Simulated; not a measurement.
**AlSiH (quintet): one geometry, many settings**

What do other methods and options give for AlSiH (quintet) at this geometry, and how long do they take?

Program: an electronic-structure code, Gaussian basis. Level of theory: the settings change from run to run. These are calculated values, not measurements.

25 further runs of the same task are left out: 4 for a known fault of the program, 6 that didn't finish, 15 set aside as unsound or not needed. Runs told in other sessions of the task aren't counted.

### Step 1. The geometry

The geometry is a PBE0/def2-TZVP stationary point (not a proven minimum) of the parent state, kept for this charge and spin.

3 atoms, charge 0, spin multiplicity 5.

Atoms are counted from 1 here; the program's logs count them from 0.

Bond lengths: Si1–Al2 2.333 Å, Al2–H3 1.599 Å. Angles: Si1–Al2–H3 180.0°.

As a file:

```xyz
3
AlHSi
Si    0.0000    0.0000    2.0886
Al    0.0000    0.0000   -0.2449
H     0.0000    0.0000   -1.8437
```

### Step 2. MP2 on UHF/STO-3G

File in.yaml:

```yaml
crystal:
  periodic: [false, false, false]
  atoms:
    - {symbol: Si, position_ang: [0.000000, 0.000000, 2.088600]}
    - {symbol: Al, position_ang: [0.000000, 0.000000, -0.244867]}
    - {symbol: H, position_ang: [0.000000, 0.000000, -1.843733]}
basis:
  gaussian: {orbitals: STO-3G}
magnetization: {spin_polarized: true, initial_magnetization: 4}
correlation: {method: mp2, electrons: all}
accuracy: high
```

Command:

```sh
dft run in.yaml --threads 1 --pin off --events-out ev --progress --plain --max-ram 2393MiB
```

The log of the run:

```text
Functional definition: HF
  name "HF"
  cite "Fock, Z. Phys. 61, 126 (1930) doi:10.1007/BF01340294"
  parent pbe
  exchange = exact_x
  correlation = 0
315 factors; integrals over basis functions are off by at most 9.3e-9 eV
mean field evaluation 1: about -14281.1238 eV, gradient 8.7e0 eV
mean field evaluation 2: about -14281.1578 eV, gradient 8.7e0 eV
mean field evaluation 4: about -14282.3121 eV, gradient 1.5e0 eV
mean field evaluation 8: about -14282.4468 eV, gradient 1.7e-4 eV
mean field evaluation 16: about -14282.5165 eV, gradient 5.8e-1 eV
mean field evaluation 32: about -14283.2599 eV, gradient 1.4e0 eV
mean field evaluation 64: about -14282.4464 eV, gradient 7.3e-9 eV
mean field evaluation 96: about -14279.3320 eV, gradient 1.6e0 eV
mean field -14283.32049409 eV, -524.9023465755 hartree, gradient 1.3e-8 eV, S^2 6.016747; 11 other end points of the search recorded, 0 dependent functions left out
reference -14283.32049409 eV, -524.9023465755 hartree; 16, 12 occupied and 3, 7 virtual orbitals, 315 factors
second order -0.91277078 eV of doubles, -0.00000000 eV of singles
Total energy: -14284.23326487 eV, -524.9358902830 hartree
```

It took 0.42 s on 1 thread of Arm Neoverse V1, shared host.

From the report: ⟨S²⟩ of the determinant 6.017 (pure quintet: 6.00).

### Step 3. NEVPT4(SD)(6,6)/cc-pVDZ

File in.yaml:

```yaml
crystal:
  periodic: [false, false, false]
  atoms:
    - {symbol: Si, position_ang: [0.000000, 0.000000, 2.088600]}
    - {symbol: Al, position_ang: [0.000000, 0.000000, -0.244867]}
    - {symbol: H, position_ang: [0.000000, 0.000000, -1.843733]}
basis:
  gaussian: {orbitals: cc-pVDZ}
magnetization: {spin_polarized: false, initial_magnetization: 4}
correlation: {method: fic_nevpt4_sd, electrons: outside_noble_gas, active_space: {window: {electrons: 6, orbitals: 6}}}
```

Same command.

The log of the run (excerpt; [...] marks lines left out):

```text
Functional definition: HF
  name "HF"
  cite "Fock, Z. Phys. 61, 126 (1930) doi:10.1007/BF01340294"
  parent pbe
[...]
409 factors; integrals over basis functions are off by at most 1.0e-3 eV
[...]
mean field -14456.52365933 eV, -531.2674454966 hartree, gradient 1.1e-6 eV, S^2 6.000000; 9 other end points of the search recorded, 0 dependent functions left out
reference -14456.52365933 eV, -531.2674454966 hartree; 16, 12 occupied and 25, 29 virtual orbitals, 409 factors
state -14457.02954716 eV, -531.2860365316 hartree
state -14457.02954716 eV, -531.2860365316 hartree; corrected -14460.00337326 eV, -531.3953226248 hartree
state -14456.84190313 eV, -531.2791407408 hartree
state -14456.84190313 eV, -531.2791407408 hartree; corrected -14460.00914996 eV, -531.3955349147 hartree
state -14456.84190313 eV, -531.2791407408 hartree; corrected -14460.00914996 eV, -531.3955349147 hartree
the orbitals are reached from a further start. From the first start the search ends at -14457.02954541 eV, -531.2860364671 hartree
WARN: the results are in doubt because another end's mean lies 0.188 eV lower, and its corrected mean 0.006 eV higher
Total energy: -14460.00914996 eV, -531.3955349147 hartree
In doubt: another end's mean lies 0.188 eV lower, and its corrected mean 0.006 eV higher
```

Wall time 3.1 s (1 thread of Arm Neoverse V1, shared host).

From the report: 8 determinants; active occupations 1.98, 1.01, 1.00, 1.00, 0.99, 0.02. Mind the lines of doubt at the end of the log.

### Step 4. BCCD on ROHF/STO-3G

File in.yaml:

```yaml
crystal:
  periodic: [false, false, false]
  atoms:
    - {symbol: Si, position_ang: [0.000000, 0.000000, 2.088600]}
    - {symbol: Al, position_ang: [0.000000, 0.000000, -0.244867]}
    - {symbol: H, position_ang: [0.000000, 0.000000, -1.843733]}
basis:
  gaussian: {orbitals: STO-3G, fitting: {mean_field: def2-universal-jkfit}}
magnetization: {spin_polarized: false, initial_magnetization: 4}
correlation: {method: bccd, electrons: outside_noble_gas}
```

Same command.

The log of the run (excerpt; [...] marks lines left out):

```text
Functional definition: HF
  name "HF"
  cite "Fock, Z. Phys. 61, 126 (1930) doi:10.1007/BF01340294"
  parent pbe
[...]
274 factors; integrals over basis functions are off by at most 7.5e-3 eV
[...]
mean field -14283.24049262 eV, -524.8994065757 hartree, gradient 7.8e-6 eV, S^2 6.000000; 10 other end points of the search recorded, 0 dependent functions left out
[...]
determinant -14283.24049262 eV, -524.8994065757 hartree, with singles and doubles -14284.54593337 eV, -524.9473806385 hartree
determinant -14282.30220897 eV, -524.8649252874 hartree, with singles and doubles -14283.83622249 eV, -524.9212992447 hartree
10 core orbitals not correlated: weight in the atoms' cores, before any rotation towards them, 0.999 or more for the frozen orbitals, at most 0.000 for the correlated occupied ones
reference -14283.24049262 eV, -524.8994065757 hartree; 6, 2 occupied and 3, 7 virtual orbitals, 274 factors
second order -0.73613104 eV of doubles, -0.04648591 eV of singles
cycle   1  -1.30623011 eV  change   -7.9e-4 eV  update   4.3e-3
[...]
cycle   7  -1.30242037 eV  change    5.2e-6 eV  update   9.2e-6
Total energy: -14284.54291299 eV, -524.9472696413 hartree
```

Run time: 0.75 s. Hardware: 1 thread of Arm Neoverse V1, shared host.

From the report: correlation -1.3024 eV; largest double amplitude 0.10.

### Step 5. NEVPT2(6,7)/cc-pVDZ

File in.yaml:

```yaml
crystal:
  periodic: [false, false, false]
  atoms:
    - {symbol: Si, position_ang: [0.000000, 0.000000, 2.088600]}
    - {symbol: Al, position_ang: [0.000000, 0.000000, -0.244867]}
    - {symbol: H, position_ang: [0.000000, 0.000000, -1.843733]}
basis:
  gaussian: {orbitals: cc-pVDZ}
magnetization: {spin_polarized: false, initial_magnetization: 4}
correlation: {method: sc_nevpt2, electrons: outside_noble_gas, active_space: {window: {electrons: 6, orbitals: 7}}}
scf: {lower_state_search: light}
output: {forces: true}
```

Launched as before.

The log of the run (excerpt; [...] marks lines left out):

```text
Functional definition: HF
  name "HF"
  cite "Fock, Z. Phys. 61, 126 (1930) doi:10.1007/BF01340294"
  parent pbe
[...]
409 factors; integrals over basis functions are off by at most 1.0e-3 eV
[...]
mean field -14456.52365933 eV, -531.2674454966 hartree, gradient 1.1e-6 eV, S^2 6.000000; 9 other end points of the search recorded, 0 dependent functions left out
reference -14456.52365933 eV, -531.2674454966 hartree; 16, 12 occupied and 25, 29 virtual orbitals, 409 factors
state -14457.17072356 eV, -531.2912246685 hartree
state -14457.17072356 eV, -531.2912246685 hartree; corrected -14459.25846328 eV, -531.3679476880 hartree
[...]
Total energy: -14459.25846328 eV, -531.3679476880 hartree
Atom 0 at     0.000000     0.000000     2.088600 Å, force     0.000000    -0.000000     1.207019 eV/Å
Atom 1 at     0.000000     0.000000    -0.244867 Å, force     0.000000     0.000000    -1.507218 eV/Å
Atom 2 at     0.000000     0.000000    -1.843733 Å, force    -0.000000    -0.000000     0.300199 eV/Å
Dipole moment:    -0.000000     0.000000     0.105172 e Å
```

It took 2.3 s on 1 thread of Arm Neoverse V1, shared host.

From the report: 36 determinants; active occupations 1.95, 1.00, 1.00, 1.00, 1.00, 0.04, 0.01.

### Step 6. BCCD/def2-SVP

File in.yaml:

```yaml
crystal:
  periodic: [false, false, false]
  atoms:
    - {symbol: Si, position_ang: [0.000000, 0.000000, 2.088600]}
    - {symbol: Al, position_ang: [0.000000, 0.000000, -0.244867]}
    - {symbol: H, position_ang: [0.000000, 0.000000, -1.843733]}
basis:
  gaussian: {orbitals: def2-SVP}
magnetization: {spin_polarized: true, initial_magnetization: 4}
hamiltonian: {xc: {name: PBE0}}
correlation: {method: bccd, electrons: valence}
output: {forces: true}
```

Same command.

The log of the run (excerpt; [...] marks lines left out):

```text
Functional definition: PBE0
  name "PBE0"
  cite "Adamo & Barone, J. Chem. Phys. 110, 6158 (1999) doi:10.1063/1.478522"
  cite "Perdew, Burke & Ernzerhof, Phys. Rev. Lett. 77, 3865 (1996) doi:10.1103/PhysRevLett.77.3865"
  parent pbe
[...]
377 factors; integrals over basis functions are off by at most 1.0e-3 eV
[...]
mean field -14473.88726687 eV, -531.9055463041 hartree, gradient 7.5e-7 eV, S^2 6.003785; 9 other end points of the search recorded, 0 dependent functions left out
10 core orbitals not correlated: weight in the atoms' cores, before any rotation towards them, 1.000 or more for the frozen orbitals, at most 0.000 for the correlated occupied ones
reference -14451.56717182 eV, -531.0852979404 hartree; 6, 2 occupied and 25, 29 virtual orbitals, 377 factors
second order -2.70413811 eV of doubles, -0.11969264 eV of singles
cycle   1  -3.28446002 eV  change   -4.6e-1 eV  update   6.1e-2
[...]
cycle  15  -3.46908912 eV  change    2.2e-7 eV  update   2.2e-7
[...]
Total energy: -14455.03626094 eV, -531.2127846142 hartree
Atom 0 at     0.000000     0.000000     2.088600 Å, force    -0.000000    -0.000000     0.947480 eV/Å
Atom 1 at     0.000000     0.000000    -0.244867 Å, force     0.000000    -0.000000    -1.449177 eV/Å
Atom 2 at     0.000000     0.000000    -1.843733 Å, force     0.000000    -0.000000     0.501697 eV/Å
Dipole moment:    -0.000000     0.000000     0.136614 e Å
```

It took 8 s on 1 thread of Arm Neoverse V1, shared host.

From the report: ⟨S²⟩ of the determinant 6.004 (pure quintet: 6.00); correlation -3.4691 eV; largest double amplitude 0.05.

### Step 7. NEVPT2(6,9)/cc-pVDZ

File in.yaml:

```yaml
crystal:
  periodic: [false, false, false]
  atoms:
    - {symbol: Si, position_ang: [0.000000, 0.000000, 2.088600]}
    - {symbol: Al, position_ang: [0.000000, 0.000000, -0.244867]}
    - {symbol: H, position_ang: [0.000000, 0.000000, -1.843733]}
basis:
  gaussian: {orbitals: cc-pVDZ}
magnetization: {spin_polarized: false, initial_magnetization: 4}
correlation: {method: sc_nevpt2, electrons: outside_noble_gas, active_space: {window: {electrons: 6, orbitals: 9}, states: [{multiplicity: 5, weights: [1, 1, 0.5]}], root: 2}}
```

The command is unchanged.

The log of the run (excerpt; [...] marks lines left out):

```text
Functional definition: HF
  name "HF"
  cite "Fock, Z. Phys. 61, 126 (1930) doi:10.1007/BF01340294"
  parent pbe
[...]
749 factors; integrals over basis functions are off by at most 1.3e-7 eV
[...]
mean field -14456.52370338 eV, -531.2674471154 hartree, gradient 1.1e-6 eV, S^2 6.000000; 9 other end points of the search recorded, 0 dependent functions left out
reference -14456.52370338 eV, -531.2674471154 hartree; 16, 12 occupied and 25, 29 virtual orbitals, 749 factors
state -14457.39266892 eV, -531.2993810101 hartree
state -14457.30628636 eV, -531.2962065097 hartree
state -14456.72959907 eV, -531.2750136427 hartree
state -14457.39266892 eV, -531.2993810101 hartree; corrected -14459.41475381 eV, -531.3736912590 hartree
state -14457.30628636 eV, -531.2962065097 hartree; corrected -14459.38605854 eV, -531.3726367274 hartree
state -14456.72959907 eV, -531.2750136427 hartree; corrected -14458.82844617 eV, -531.3521448507 hartree
state -14457.26248121 eV, -531.2945967000 hartree
state -14457.22104139 eV, -531.2930738148 hartree
state -14456.51024955 eV, -531.2669526963 hartree
state -14457.26248121 eV, -531.2945967000 hartree; corrected -14459.40960510 eV, -531.3735020475 hartree
state -14457.22104139 eV, -531.2930738148 hartree; corrected -14459.40494886 eV, -531.3733309341 hartree
state -14456.51024955 eV, -531.2669526963 hartree; corrected -14458.84365681 eV, -531.3527038316 hartree
state -14457.26248121 eV, -531.2945967000 hartree; corrected -14459.40960510 eV, -531.3735020475 hartree
state -14457.22104139 eV, -531.2930738148 hartree; corrected -14459.40494886 eV, -531.3733309341 hartree
state -14456.51024955 eV, -531.2669526963 hartree; corrected -14458.84365681 eV, -531.3527038316 hartree
WARN: the results are in doubt because another end's mean lies 0.130 eV lower, and its corrected mean 0.009 eV higher
Total energy: -14458.84365681 eV, -531.3527038316 hartree
In doubt: another end's mean lies 0.130 eV lower, and its corrected mean 0.009 eV higher
```

Run time: 40 s. Hardware: 1 thread of Arm Neoverse V1, shared host.

The program marks this result as in doubt; its last lines say why.

### Step 8. The runs in one table

Where basis and cores are those of an earlier UCCSDT(Q)/cc-pVDZ run (-14460.1587 eV), and the records show the same count of frozen orbitals and kind of state, the miss against it is given; a blank cell means that this couldn't be shown. † marks a result that the program doubts.

```csv
level,correlated,functions,energy (eV),from UCCSDT(Q) (meV),time
MP2 on UHF/STO-3G,all,19,-14284.2333,,0.42 s
"NEVPT4(SD)(6,6)/cc-pVDZ †",outside noble gas,41,-14460.0091,149.6,3.1 s
BCCD on ROHF/STO-3G,outside noble gas,19,-14284.5429,,0.75 s
"NEVPT2(6,7)/cc-pVDZ",outside noble gas,41,-14459.2585,900.3,2.3 s
BCCD/def2-SVP (on PBE0 orbitals),valence,41,-14455.0363,,8 s
"NEVPT2(6,9)/cc-pVDZ (excited root 2 of an average) †",outside noble gas,41,-14458.8437,,40 s
```

### Step 9. Outcome

```
quantity                                                       value
    runs                                                           6
quickest                                   MP2 on UHF/STO-3G, 0.42 s
 slowest  NEVPT2(6,9)/cc-pVDZ (excited root 2 of an average) †, 40 s
```

What this shows: Total energies in different bases, with other cores or another treatment of relativity can't be set against each other. NEVPT2(6,9)/cc-pVDZ (excited root 2 of an average) † took 94 times as long as MP2 on UHF/STO-3G; the jobs differ in more than the method. Among the correlated runs with a miss given, it spans +150 to +900 meV.
